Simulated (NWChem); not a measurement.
# HCN (hydrogen cyanide): levels of theory compared

We compute a comparison of 3 runs (B3LYP/cc-pVTZ, M06-L/cc-pVTZ, PBE0/cc-pVTZ) of HCN (hydrogen cyanide). 

The calculation is run with NWChem 7.3.0.

**What is known from experiment.**

In solid argon at 5 K, infrared absorption places the bend of HCN at 720.9 ± 0.2 cm⁻¹, the C–N stretch of the isolated molecule at 2093.1 cm⁻¹ and the C–H stretch at 3305.5 ± 0.2 cm⁻¹ [3]. Gaseous HCN formed by 193 nm photolysis of methyl cyanoformate emits near 700 cm⁻¹ (bend), 1410 cm⁻¹ (bend overtone) and 3310 cm⁻¹ (C–H stretch), bands that emerge only after spectral reconstruction [1]. The two C–H positions agree within the 12 cm⁻¹ resolution of the emission spectra. The difference in the bend is no measure of the matrix shift, as the emission band lies at the edge of the detected range and the gas-phase fundamental is roughly 710 cm⁻¹. A harmonic calculation should place the C–H stretch roughly 130 cm⁻¹ above the observed fundamental. In circumstellar gas around V4334 Sgr, low-resolution absorption features at 14.03 and 14.14 µm are assigned to the 2ν₂–ν₂ hot band of H¹²CN and the Q branch of H¹³CN [2].

For HCN in a large excess of solid NH₃, isothermal infrared kinetics between 60 and 105 K give an Arrhenius activation energy of 2.7 ± 0.4 kJ/mol for the formation of NH₄⁺CN⁻, with a prefactor of only 0.016 s⁻¹ [4]. So small a prefactor suggests an effective energy for the ice, not the barrier of an elementary gas-phase step.

Sources

[1] "Predissociation of methyl cyanoformate: The HCN and HNC channels" (2016, arXiv:1606.06230)
[2] "The infrared view of dust and molecules around V4334 Sgr (Sakurai's Object): a 20-year retrospective" (2020, arXiv:2002.00907)
[3] "Cyanides, Isocyanides, and Hydrides of Zn, Cd and Hg from Metal Atom and HCN Reactions: Matrix Infrared Spectra and Electronic Structure Calculations" (2021, doi:10.1002/cphc.202100011)
[4] "The thermal reactivity of HCN and NH3 in interstellar ice analogues" (2012, arXiv:1210.7066)

The runs below aren't set against these values.

## Step 1: Starting point

The species is HCN (3 atoms), meant as a singlet with charge 0. SMILES: `C#N`. The coordinates come from a PBE0-D4/def2-TZVP relaxation.

Bond lengths: C1–N2 1.146 Å, C1–H3 1.069 Å. Angles: N2–C1–H3 180.0°.

## Step 2: Energy and gradient at B3LYP/cc-pVTZ (run 1)

Contents of run.py:

```python
from ase import Atoms
from ase.calculators.nwchem import NWChem

molecule = Atoms(['C', 'N', 'H'], positions=[
    [-0.005600, -0.024400, -0.005600],
    [0.252000, 1.061000, 0.255200],
    [-0.246400, -1.036600, -0.249500],
])

calc = NWChem(
    label='chn',
    theory='dft',
    memory='2200 mb',
    basis='cc-pVTZ',
    basispar='spherical bse',
    dft={'xc': 'b3lyp', 'mult': '1', 'grid': 'xfine', 'convergence': 'energy 1e-08', 'iterations': '100', 'mulliken': None, 'print': 'low'},
)
molecule.calc = calc

forces = molecule.get_forces()
e = molecule.get_potential_energy()
print(f"E = {e:.6f} eV")
print("forces (eV/A):")
for s, f in zip(molecule.symbols, forces):
    print(f"{s:2s} {f[0]:10.5f} {f[1]:10.5f} {f[2]:10.5f}")
```

The run is started by

```
$ export ASE_NWCHEM_COMMAND="nwchem PREFIX.nwi > PREFIX.nwo"
$ python run.py
```

The log of the run:

```text
E = -2543.213248 eV
forces (eV/A):
C    -0.05003   -0.20337   -0.05101
N     0.01975    0.07981    0.02016
H     0.03029    0.12357    0.03085
```

The calculator wrote chn.nwi:

```
title "chn"

permanent_dir chn

scratch_dir chn

start chn

geometry units angstrom nocenter noautosym noautoz
  C  -5.5999999999999999e-03 -2.4400000000000002e-02 -5.5999999999999999e-03
  N  2.5200000000000000e-01 1.0609999999999999e+00 2.5519999999999998e-01
  H  -2.4640000000000001e-01 -1.0366000000000000e+00 -2.4950000000000000e-01
end

memory 2200 mb

basis spherical bse noprint
   * library cc-pVTZ
end

dft
  xc b3lyp
  mult 1
  grid xfine
  convergence energy 1e-08
  iterations 100
  mulliken
  print low
end

task dft gradient
```

chn.nwo:

```text
Northwest Computational Chemistry Package (NWChem) 7.3.0
             --------------------------------------------------------

           Job information
           ---------------

    nwchem branch   = 7.3.0
    use scalapack   = T
    input           = chn.nwi
    prefix          = chn.
    data base       = chn/chn.db
    status          = startup
    nproc           =        1

           Memory information
           ------------------

    heap     =     72089600 doubles =      550.0 Mbytes
    stack    =     72089597 doubles =      550.0 Mbytes
    global   =    144179200 doubles =     1100.0 Mbytes (distinct from heap & stack)
    total    =    288358397 doubles =     2200.0 Mbytes
    verify   = yes
    hardfail = no

[... 35 lines left out ...]
            Nuclear Dipole moment (a.u.)
[... 57 lines left out ...]
   convergence    iter        energy       DeltaE   RMS-Dens  Diis-err    time
[... 13 lines left out ...]
         Total DFT energy =      -93.461363761685
      One electron energy =     -173.159556286565
           Coulomb energy =       68.265422493502
    Exchange-Corr. energy =      -12.611400284247
 Nuclear repulsion energy =       24.044170315625
[... 15 lines left out ...]
     -------------------------------------------
      Total Density - Lowdin Population Analysis
     -------------------------------------------

    Atom       Charge   Shell Charges
 -----------   ------   -------------------------------------------------------
    1 C    6     6.06   1.57  0.36  0.63  0.31  0.80  1.32  0.76  0.03  0.22  0.05
    2 N    7     6.87   1.58  0.44  0.79  0.48  0.92  1.54  1.00  0.01  0.10  0.02
    3 H    1     1.06   0.25  0.41  0.21  0.02  0.15  0.03

                         DFT ENERGY GRADIENTS

    atom               coordinates                        gradient
                 x          y          z           x          y          z
   1 C      -0.010582  -0.046109  -0.010582    0.000973   0.003955   0.000992
   2 N       0.476211   2.004999   0.482258   -0.000384  -0.001552  -0.000392
   3 H      -0.465628  -1.958890  -0.471487   -0.000589  -0.002403  -0.000600

 Task  times  cpu:       24.5s     wall:       24.5s
 Total times  cpu:       24.6s     wall:       24.6s
```

Wall time 27 s (1 thread of AMD EPYC 7R13 (Zen 3), shared host); peak memory 0.12 GiB.

## Step 3: Energy and gradient at M06-L/cc-pVTZ (run 2)

Contents of chn.nw:

```
START chn
TITLE "CHN"
memory 2200 mb
charge 0

GEOMETRY units atomic noautosym nocenter noautoz
C  -0.01058247 -0.04610932 -0.01058247
N   0.47621098  2.00499942  0.48225811
H  -0.46562852 -1.95889010 -0.47148667
END

BASIS spherical bse
C library cc-pVTZ
N library cc-pVTZ
H library cc-pVTZ
END

DFT
xc m06-l
grid xfine
convergence energy 1e-08
maxiter 100
mulliken
noprint "final vectors analysis"
END

TASK dft gradient
```

The run is started by

```
$ nwchem chn.nw > chn.out
```

The log of the run:

```text
[...]
          Wavefunction type:  closed shell.
          No. of atoms     :     3
          No. of electrons :    14
[...]
          Charge           :     0
          Spin multiplicity:     1
[...]
          AO basis - number of functions:    74
[...]
              XC Information
              --------------
                        M06-L Method XC Functional
                         M06-L Exchange Functional  1.000
                       M06-L Correlation Potential  1.000
[...]
 d= 0,ls=0.0,diis     1    -93.3820117218 -1.17D+02  1.22D-02  4.77D-01     2.7
[...]
 d= 0,ls=0.0,diis    12    -93.4428849814 -6.95D-10  1.43D-07  1.45D-10    30.3
         Total DFT energy =      -93.442884981377
      One electron energy =     -173.204660039226
           Coulomb energy =       68.332273774066
    Exchange-Corr. energy =      -12.614667254575
 Nuclear repulsion energy =       24.044168538358
[...]
      Total Density - Mulliken Population Analysis
     ---------------------------------------------
    Atom       Charge   Shell Charges
 -----------   ------   -------------------------------------------------------
    1 C    6     5.88   1.96  0.19  0.81  0.29  0.87  1.22  0.46  0.02  0.04  0.01
    2 N    7     7.21   1.96  0.24  1.01  0.55  0.95  1.62  0.84  0.01  0.03  0.00
    3 H    1     0.91   0.26  0.56  0.05  0.01  0.02  0.00
[...]
  wavefunction    = closed shell
                         DFT ENERGY GRADIENTS
    atom               coordinates                        gradient
                 x          y          z           x          y          z
   1 C      -0.010582  -0.046109  -0.010582    0.003293   0.013719   0.003341
   2 N       0.476211   2.004999   0.482258   -0.002666  -0.011160  -0.002702
   3 H      -0.465629  -1.958890  -0.471487   -0.000627  -0.002559  -0.000639
[...]
```

Wall time 44 s (1 thread of AMD EPYC 7R13 (Zen 3), shared host); peak memory 0.12 GiB.

## Step 4: Energy and forces at PBE0/cc-pVTZ (run 3)

Contents of chn.nw:

```
start chn
title "CHN gradient"
memory 2200 mb

geometry noautosym nocenter noautoz
  C       -0.005600      -0.024400      -0.005600
  N        0.252000       1.061000       0.255200
  H       -0.246400      -1.036600      -0.249500
end

basis spherical bse
  C library cc-pVTZ
  N library cc-pVTZ
  H library cc-pVTZ
end

dft
  xc pbe0
  grid xfine
  convergence energy 1e-08
  maxiter 100
  mulliken
end

task dft gradient
```

The run is started by

```
$ nwchem chn.nw > chn.out
```

The log of the run:

```text
[...]
          Wavefunction type:  closed shell.
          No. of atoms     :     3
          No. of electrons :    14
[...]
          Charge           :     0
          Spin multiplicity:     1
[...]
          AO basis - number of functions:    74
[...]
              XC Information
              --------------
                         PBE0 Method XC Functional
                     Hartree-Fock (Exact) Exchange  0.250
          PerdewBurkeErnzerhof Exchange Functional  0.750
            Perdew 1991 LDA Correlation Functional  1.000 local
           PerdewBurkeErnz. Correlation Functional  1.000 non-local
[...]
 d= 0,ls=0.0,diis     1    -93.2789201305 -1.17D+02  1.06D-02  5.05D-01     2.8
[...]
 d= 0,ls=0.0,diis    10    -93.3423110562 -6.91D-12  1.84D-08  4.75D-12    22.3
         Total DFT energy =      -93.342311056228
      One electron energy =     -173.130865849111
           Coulomb energy =       68.235207884038
    Exchange-Corr. energy =      -12.490823406780
 Nuclear repulsion energy =       24.044170315625
[...]
      Total Density - Mulliken Population Analysis
     ---------------------------------------------
    Atom       Charge   Shell Charges
 -----------   ------   -------------------------------------------------------
    1 C    6     6.09   1.96  0.19  0.81  0.30  0.87  1.31  0.56  0.02  0.05  0.01
    2 N    7     7.07   1.95  0.24  0.97  0.43  0.95  1.62  0.86  0.01  0.04  0.00
    3 H    1     0.84   0.26  0.47  0.09  0.01  0.02  0.00
[...]
  wavefunction    = closed shell
                         DFT ENERGY GRADIENTS
    atom               coordinates                        gradient
                 x          y          z           x          y          z
   1 C      -0.010582  -0.046109  -0.010582    0.000371   0.001415   0.000382
   2 N       0.476211   2.004999   0.482258   -0.000162  -0.000614  -0.000168
   3 H      -0.465628  -1.958890  -0.471487   -0.000208  -0.000801  -0.000214
[...]
```

Run time: 30 s. Hardware: 1 thread of AMD EPYC 7R13 (Zen 3), shared host; peak memory 0.12 GiB.

## Step 5: All runs side by side

```csv
run,level,energy (Eh),largest force (eV/Å),wall time
1,B3LYP/cc-pVTZ,-93.461364,0.216,27 s
2,M06-L/cc-pVTZ,-93.442885,0.746,44 s
3,PBE0/cc-pVTZ,-93.342311,0.078,30 s
```

## Step 6: Results

```
                       quantity         value
            run 3: total energy  -93.34231 Eh
           run 3: dipole moment        2.99 D
             run 3: HOMO energy     -10.40 eV
             run 3: LUMO energy       0.43 eV
           run 3: HOMO–LUMO gap      10.83 eV
run 3: largest force on an atom    0.078 eV/Å
```

Totals of different functionals can't be ranked against each other. All runs together took 1.7 min, the longest 44 s.
